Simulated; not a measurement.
Q: Pt (fcc (Cu type), Fm-3m) is relaxed with PBE+D3(BJ) in a plane-wave PAW code. What lattice parameters of the conventional cell result?

A: a = 3.928 Å.

Measured, for comparison: a (Å) 3.913 [static lattice; 0 K; as given in Daniel Mejia-Rodriguez, S. B. Trickey, Physical review. B. (2018), arXiv:1807.09216] against 3.928. The calculation is for a static lattice.

Symmetry was held in the PBE+D3(BJ) relaxation. No spin polarisation was allowed. The pairwise dispersion correction was not fitted to metals. Scalar-relativistic: spin–orbit coupling is off unless named, which matters more the heavier the elements.

Potentials: the later of the program's two PAW sets.
